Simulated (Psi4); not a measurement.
# ClF (chlorine monofluoride) at HSE06/cc-pVTZ

Aim: the vertical singlet–triplet gap of ClF (chlorine monofluoride) at HSE06/cc-pVTZ, from 2 runs. 

Program for the calculation: Psi4 1.11.

5 further runs of the same task are left out: 4 that didn't finish, 1 set aside as unsound or not needed.

**The experiment to reproduce.**

NIST CCCBDB quotes, for the gas: dipole moment 0.88 D.

The runs below are set against these values where they give the same quantity.

**1. Starting point**

ClF: 2 atoms, total charge 0, spin state singlet. SMILES: `FCl`. Geometry: relaxed at PBE0-D4/def2-TZVP.

Bond lengths: F1–Cl2 1.620 Å.

**2. The energy at HSE06/cc-pVTZ**

clf.xyz reads:

```xyz
2
ClF
F      0.000000     0.000000     0.031290
Cl     0.000000     0.000000     1.650960
```

run.py reads:

```python
import numpy as np
from ase.calculators.psi4 import Psi4
from ase.io import read

atoms = read('clf.xyz')
calc = Psi4(atoms=atoms, method='hse06', basis='cc-pVTZ', memory='2200MB', num_threads=1, charge=0, multiplicity=1, label='calc')
calc.psi4.set_options({'puream': True, 'e_convergence': 1e-09, 'd_convergence': 1e-08, 'scf_type': 'pk', 'dft_radial_points': 99, 'dft_spherical_points': 590})
atoms.calc = calc

print(f'energy: {atoms.get_potential_energy():.6f} eV')
```

The run is started by

```bash
$ python run.py
```

calc.dat:

```text
[...]
  Running in c1 symmetry.
[...]
  Nuclear repulsion =   49.988030421326577
[...]
  Multiplicity = 1
[...]
  Nalpha       = 13
  Nbeta        = 13
[...]
    Number of basis functions: 64
[...]
   @RKS iter   1:  -559.77774855668758   -1.16850e-01   4.14569e-03 DIIS/ADIIS
[...]
   @RKS iter   9:  -559.79639811275160   -1.36424e-12   1.91249e-09 DIIS
[...]
    Orbital Energies [Eh]
    ---------------------
    Doubly Occupied:
       1A   -101.807341     2A    -24.811651     3A     -9.597915
       4A     -7.337561     5A     -7.319905     6A     -7.319905
       7A     -1.262692     8A     -0.841488     9A     -0.539996
      10A     -0.493215    11A     -0.493215    12A     -0.328553
      13A     -0.328553
[...]
  @RKS Final Energy:  -559.79639811275160
   => Energetics <=
    Nuclear Repulsion Energy =             49.9880304213265774
    One-Electron Energy =                -873.5861044781360079
    Two-Electron Energy =                 293.2516453535909591
    DFT Exchange-Correlation Energy =     -29.4499694095330398
    Empirical Dispersion Energy =           0.0000000000000000
    VV10 Nonlocal Energy =                  0.0000000000000000
    Total Energy =                       -559.7963981127514899
[...]
 Multipole Moments:
 ------------------------------------------------------------------------------------
     Multipole            Electronic (a.u.)      Nuclear  (a.u.)        Total (a.u.)
 ------------------------------------------------------------------------------------
 L = 1.  Multiply by 2.5417464519 to convert [e a0] to [Debye]
 Dipole X            :          0.0000000            0.0000000            0.0000000
 Dipole Y            :         -0.0000000            0.0000000           -0.0000000
 Dipole Z            :         -0.1209013            0.4680760            0.3471747
 Magnitude           :                                                    0.3471747
[...]
```

On the terminal:

```text
energy: -15232.835884 eV
```

It took 24 s on 1 thread of Intel Xeon at 2.50GHz (Skylake/Cascade Lake), shared host; peak memory 0.68 GiB.

**3. The triplet**

input.json reads:

```json
{
 "schema_name": "qcschema_input",
 "schema_version": 1,
 "molecule": {
  "schema_name": "qcschema_molecule",
  "schema_version": 2,
  "symbols": ["F", "Cl"],
  "geometry": [0.0, 0.0, 0.05912953, 0.0, 0.0, 3.11986224],
  "molecular_charge": 0,
  "molecular_multiplicity": 3,
  "fix_symmetry": "c1",
  "fix_com": true,
  "fix_orientation": true
 },
 "driver": "energy",
 "model": {
  "method": "hse06",
  "basis": "cc-pVTZ"
 },
 "keywords": {
  "reference": "uks",
  "puream": true,
  "e_convergence": 1e-09,
  "d_convergence": 1e-08,
  "scf_type": "pk",
  "dft_radial_points": 99,
  "dft_spherical_points": 590,
  "maxiter": 100
 }
}
```

The run is started by

```bash
$ psi4 --qcschema input.json -n 1 --memory 2200MB
```

stdout:

```text
[...]
  Running in c1 symmetry.
[...]
  Nuclear repulsion =   49.988030480453162
[...]
  Multiplicity = 3
[...]
  Nalpha       = 14
  Nbeta        = 12
[...]
    Number of basis functions: 64
[...]
   @UKS iter   1:  -559.64293625767868    1.79621e-02   5.41120e-03 DIIS/ADIIS
[...]
   @UKS iter  12:  -559.68017252820505    1.80762e-11   2.02229e-09 DIIS
[...]
   @S^2 Observed:                2.006089260E+00
[...]
    Orbital Energies [Eh]
    ---------------------
    Alpha Occupied:
       1A   -101.818937     2A    -24.787022     3A     -9.609067
       4A     -7.346972     5A     -7.343242     6A     -7.327818
       7A     -1.268735     8A     -0.880693     9A     -0.570106
      10A     -0.519604    11A     -0.488402    12A     -0.383654
      13A     -0.340273    14A     -0.211685
    Alpha Virtual:
      15A      0.291845    16A      0.295336    17A      0.312543
      18A      0.363393    19A      0.374729    20A      0.378450
      21A      0.390734    22A      0.421876    23A      0.553695
      24A      0.773819    25A      0.789998    26A      0.804508
[...]
  @UKS Final Energy:  -559.68017252820505
   => Energetics <=
    Nuclear Repulsion Energy =             49.9880304804531619
    One-Electron Energy =                -873.5440869450917489
    Two-Electron Energy =                 293.3489740921426687
    DFT Exchange-Correlation Energy =     -29.4730901557091300
    Empirical Dispersion Energy =           0.0000000000000000
    VV10 Nonlocal Energy =                  0.0000000000000000
    Total Energy =                       -559.6801725282050484
[...]
 Multipole Moments:
 ------------------------------------------------------------------------------------
     Multipole            Electronic (a.u.)      Nuclear  (a.u.)        Total (a.u.)
 ------------------------------------------------------------------------------------
 L = 1.  Multiply by 2.5417464519 to convert [e a0] to [Debye]
 Dipole X            :          0.0000000            0.0000000            0.0000000
 Dipole Y            :          0.0000000            0.0000000            0.0000000
 Dipole Z            :        -53.2330543           53.5698238            0.3367695
 Magnitude           :                                                    0.3367695
[...]
```

The result, in JSON:

```text
{
 "driver": "energy",
 "model": {
  "method": "hse06",
  "basis": "cc-pVTZ"
 },
 "success": true,
 "return_result": -559.680172528205,
 "properties": {
  "calcinfo_nbasis": 64,
  "calcinfo_nmo": 64,
  "calcinfo_nalpha": 14,
  "calcinfo_nbeta": 12,
  "calcinfo_natom": 2,
  "nuclear_repulsion_energy": 49.98803048045316,
  "return_energy": -559.680172528205,
  "scf_one_electron_energy": -873.5440869450917,
  "scf_two_electron_energy": 293.34897409214267,
  "scf_xc_energy": -29.47309015570913,
  "scf_dipole_moment": [2.3822977775089432e-14, 1.4360182458249843e-14, 0.3367695465210545],
  "scf_total_energy": -559.680172528205,
  "scf_iterations": 12
 }
}
```

Wall time 29 s (1 thread of Intel Xeon at 2.50GHz (Skylake/Cascade Lake), shared host); peak memory 0.65 GiB.

**4. What came out**

At HSE06/cc-pVTZ:

| quantity | value |
| --- | --- |
| singlet: total energy | -559.79640 Eh |
| singlet: dipole moment | 0.88 D |
| singlet: HOMO energy | -8.94 eV |
| singlet: LUMO energy | -3.24 eV |
| singlet: HOMO–LUMO gap | 5.70 eV |
| triplet: total energy | -559.68017 Eh |
| triplet: dipole moment | 0.86 D |
| triplet: HOMO energy (highest over α and β) | -5.76 eV |
| triplet: ⟨S²⟩ | 2.006 |
| vertical energy of the triplet above the singlet | 3.163 eV |

What this shows: At this shape the triplet lies 3.16 eV (73 kcal/mol) above the singlet. At HSE06/cc-pVTZ: Experiment gives 0.88 D for the dipole moment (NIST CCCBDB), so the computed value is within 0.01 D.
